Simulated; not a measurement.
# BH₂− (triplet): wave-function methods side by side at a displaced geometry (v2), 6-31++G**, part 2 of 2

Gaussian basis; 6-31++G**, core rule «outside noble gas», up to 1 orbitals frozen. Earlier steps stand in the parts before.

## 10. CASSCF and NEVPT2, 6 electrons in 6 orbitals

File in.yaml:

```yaml
crystal:
  periodic: [false, false, false]
  atoms:
    - {symbol: B, position_ang: [0.019891, -0.080662, -0.001179]}
    - {symbol: H, position_ang: [-0.144983, 0.448796, -1.080659]}
    - {symbol: H, position_ang: [-0.068363, 0.416372, 1.093307]}
basis:
  gaussian: {orbitals: "6-31++G**"}
total_charge: -1
magnetization: {spin_polarized: false, initial_magnetization: 2}
correlation: {method: sc_nevpt2, electrons: outside_noble_gas, active_space: {window: {electrons: 6, orbitals: 6}, shells: [{species: B, l: s, shell: 2}, {species: B, l: p, shell: 2}, {species: H, l: s, shell: 1}]}}
```

Command:

```
$ dft run in.yaml --threads 1 --pin off --events-out ev --progress --plain --max-ram 2393MiB
```

The program printed:

```text
Functional definition: HF
  name "HF"
  cite "Fock, Z. Phys. 61, 126 (1930) doi:10.1007/BF01340294"
  parent pbe
  exchange = exact_x
  correlation = 0
495 factors; integrals over basis functions are off by at most 1.9e-7 eV
mean field evaluation 1: about -697.8279 eV, gradient 1.6e1 eV
mean field evaluation 2: about -697.8393 eV, gradient 1.6e1 eV
mean field evaluation 4: about -700.2373 eV, gradient 1.9e0 eV
mean field evaluation 8: about -700.2991 eV, gradient 5.2e-3 eV
mean field -700.29905642 eV, -25.7355156438 hartree, gradient 3.6e-6 eV, S^2 2.000000; 0 other end points of the search recorded, 0 dependent functions left out
reference -700.29905642 eV, -25.7355156438 hartree; 5, 3 occupied and 26, 28 virtual orbitals, 495 factors
state -701.09079427 eV, -25.7646114732 hartree
state -701.09079427 eV, -25.7646114732 hartree; corrected -702.54179240 eV, -25.8179346709 hartree
Total energy: -702.54179240 eV, -25.8179346709 hartree
Checks for a lower state left out: starts, orbital_swaps
```

Wall time 0.36 s (1 thread of Intel Xeon at 2.60GHz, shared host).

From the report: 200 determinants; active occupations 1.98, 1.98, 1.00, 1.00, 0.02, 0.02.

## 11. Full CI

File in.yaml:

```yaml
crystal:
  periodic: [false, false, false]
  atoms:
    - {symbol: B, position_ang: [0.019891, -0.080662, -0.001179]}
    - {symbol: H, position_ang: [-0.144983, 0.448796, -1.080659]}
    - {symbol: H, position_ang: [-0.068363, 0.416372, 1.093307]}
basis:
  gaussian: {orbitals: "6-31++G**"}
total_charge: -1
magnetization: {spin_polarized: false, initial_magnetization: 2}
correlation: {method: fci, electrons: outside_noble_gas}
```

The command is unchanged.

The program printed:

```text
Functional definition: HF
  name "HF"
  cite "Fock, Z. Phys. 61, 126 (1930) doi:10.1007/BF01340294"
  parent pbe
  exchange = exact_x
  correlation = 0
495 factors; integrals over basis functions are off by at most 1.9e-7 eV
mean field evaluation 1: about -697.8279 eV, gradient 1.6e1 eV
mean field evaluation 2: about -697.8393 eV, gradient 1.6e1 eV
mean field evaluation 4: about -700.2373 eV, gradient 1.9e0 eV
mean field evaluation 8: about -700.2991 eV, gradient 5.2e-3 eV
mean field -700.29905642 eV, -25.7355156438 hartree, gradient 3.6e-6 eV, S^2 2.000000; 0 other end points of the search recorded, 0 dependent functions left out
mean field evaluation 16: about -698.8650 eV, gradient 9.8e0 eV
1 core orbitals not correlated: weight in the atoms' cores, before any rotation towards them, 1.000 or more for the frozen orbitals, at most 0.000 for the correlated occupied ones
reference -700.29905642 eV, -25.7355156438 hartree; 4, 2 occupied and 26, 28 virtual orbitals, 495 factors
state -703.12108662 eV, -25.8392233406 hartree
Total energy: -703.12108662 eV, -25.8392233406 hartree
```

It took 52 s on 1 thread of Intel Xeon at 2.60GHz, shared host; peak memory 0.89 GiB.

From the report: 8,141,448 determinants, symmetry A''.

## 12. Natural occupations

Natural occupations of the FCI state about the gap (report; correlated orbitals 1 to 10): 1.959, 1.955, 0.983, 0.981, 0.024, 0.021, 0.020, 0.017, 0.011, 0.010. The count of effectively unpaired electrons, Σ n²(2 − n)², is 2.02; a single determinant of this spin has 2.

## 13. All levels against the top one

The yardstick is full CI for this spin, exact in this basis with these frozen cores. Rows without a time come out of other runs: HF, MP2 and CCSD of CCSD(T), CCSDT of CCSDT(Q), CASSCF and MRCISD of the multireference runs. The times of RCCSD(T), UCCSD(T) include forces.

Differences are taken before rounding.

```
          method  energy from the lowest RHF (kcal/mol)  from FCI (kcal/mol)    time
             RHF                                   0.00               +65.08        
             UHF                                  -1.37               +63.71        
            RMP2                                 -51.91               +13.17        
            UMP2                                 -52.15               +12.93        
            CISD                                 -61.61                +3.47  0.48 s
           RCCSD                                 -63.27                +1.81        
           UCCSD                                 -63.28                +1.79        
        RCCSD(T)                                 -64.70                +0.38   1.1 s
        UCCSD(T)                                 -64.71                +0.37   1.1 s
         BCCD(T)                                 -64.70                +0.38  0.81 s
          RCCSDT                                 -65.03                +0.04        
          UCCSDT                                 -65.04                +0.03        
       RCCSDT(Q)                                 -65.07                 0.00   4.3 s
       UCCSDT(Q)                                 -65.08                -0.01   3.9 s
  CASSCF valence                                 -18.26               +46.82        
  NEVPT2 valence                                 -51.72               +13.36  0.36 s
  MRCISD valence                                 -62.81                +2.26        
MRCISD+Q valence                                 -64.74                +0.34  0.72 s
             FCI                                 -65.08                    0    52 s
```

Among the levels timed on like hardware and quicker than the yardstick, those that no quicker one beats, quickest first: NEVPT2 valence (0.36 s, +13.36 kcal/mol); CISD (0.48 s, +3.47 kcal/mol); MRCISD+Q valence (0.72 s, +0.34 kcal/mol); UCCSDT(Q) (3.9 s, -0.01 kcal/mol); RCCSDT(Q) (4.3 s, 0.00 kcal/mol).

## 14. Results

This closing draws on all 2 parts.

| quantity | value |
| --- | --- |
| FCI below the RHF energy | -2.8220 eV |
| RMP2 from FCI | +13.17 kcal/mol |
| UMP2 from FCI | +12.93 kcal/mol |
| RCCSD from FCI | +1.81 kcal/mol |
| RCCSD(T) from FCI | +0.38 kcal/mol |
| UCCSD(T) from FCI | +0.37 kcal/mol |
| RCCSDT(Q) from FCI | 0.00 kcal/mol |
| UCCSDT(Q) from FCI | -0.01 kcal/mol |
| NEVPT2 valence from FCI | +13.36 kcal/mol |
| MRCISD+Q valence from FCI | +0.34 kcal/mol |
| levels within 1 kcal/mol (43 meV) | RCCSD(T), UCCSD(T), BCCD(T), RCCSDT, UCCSDT, RCCSDT(Q), UCCSDT(Q), MRCISD+Q valence |
| T1 diagnostic | 0.023 |
| effectively unpaired electrons | 2.02 |

What this shows: RCCSD(T) misses by +0.38 kcal/mol, 0.6 % of the correlation energy. One determinant dominates. Of the multireference levels listed MRCISD+Q valence comes nearest in total energy (+0.34 kcal/mol), which doesn't show that its space is the better one. These misses are within one basis, not against nature; the frozen cores of restricted and unrestricted runs differ, which can shift their rows.

RCCSDT(Q) reaches 0.00 kcal/mol from the reference in 4.3 s, where FCI took 52 s; the quickest level in the cost chart, NEVPT2 valence, takes 0.36 s and misses by 13.36 kcal/mol.
